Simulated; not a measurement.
CdGeAs$_{2}$:
```
CELL_PARAMETERS angstrom
     -3.02380     3.02380     5.74378
      3.02380    -3.02380     5.74378
      3.02380     3.02380    -5.74378
ATOMIC_POSITIONS crystal
  Cd 0.25000 0.75000 0.50000
  Cd 0.50000 0.50000 0.00000
  Ge 0.00000 0.00000 0.00000
  Ge 0.75000 0.25000 0.50000
  As 0.87500 0.34826 0.97326
  As 0.65174 0.62500 0.52674
  As 0.37500 0.90174 0.02674
  As 0.09826 0.12500 0.47326
```

Relaxed with PBE. Special points in fractions of this cell's reciprocal vectors: Γ (0.000, 0.000, 0.000); X (0.000, 0.000, 0.500); P (0.250, 0.250, 0.250); N (0.000, 0.500, 0.000); M (0.500, 0.500, -0.500); S (0.319, 0.681, -0.319); S0 (-0.319, 0.319, 0.319); R (-0.139, 0.139, 0.500); G (0.500, 0.500, -0.139).

### Question
List the band energies nearest the Fermi level at these points for PBE (plane waves, PAW).

### Answer
In eV from the Fermi level; about four levels below and three above (degenerate sets whole), none deeper than 8.9 eV; points with the same levels are listed once.

```json
[
 {"k": "Γ", "below": "-2.08 -2.08 -0.47 -0.18 -0.18", "above": "0.03 1.35 1.67"},
 {"k": "X", "below": "-1.08 -1.08 -0.60 -0.60", "above": "0.53 0.53 2.32 2.32"},
 {"k": "P", "below": "-1.02 -1.02 -0.98 -0.98", "above": "1.23 1.23 1.90 1.90"},
 {"k": "N", "below": "-2.09 -1.50 -1.25 -0.67", "above": "1.60 1.90 2.55"},
 {"k": "M", "below": "-1.81 -1.81 -0.99 -0.99", "above": "1.32 1.32 1.61 1.61"},
 {"k": "S", "below": "-2.02 -1.71 -1.02 -0.53", "above": "1.34 1.79 2.00"},
 {"k": "R", "below": "-1.18 -1.18 -0.92 -0.92", "above": "0.92 0.92 2.78 2.78"}
]
```

Space group I-42d (chalcopyrite). The cell was relaxed with PBE under the symmetry of its start. The measured gap is 0.57 eV (direct; temperature not stated; as given in Sergey N. Rashkeev, Sukit Limpijumnong, Walter R. L. Lambrecht, Physical review. B, Condensed matter (1999), arXiv:cond-mat/9809378), which this level misses. The Fermi level of a semimetal is unsure by some 0.05 eV on such meshes. Spin–orbit coupling is left out wherever it is not named.

Potentials: the later of the program's two PAW sets.
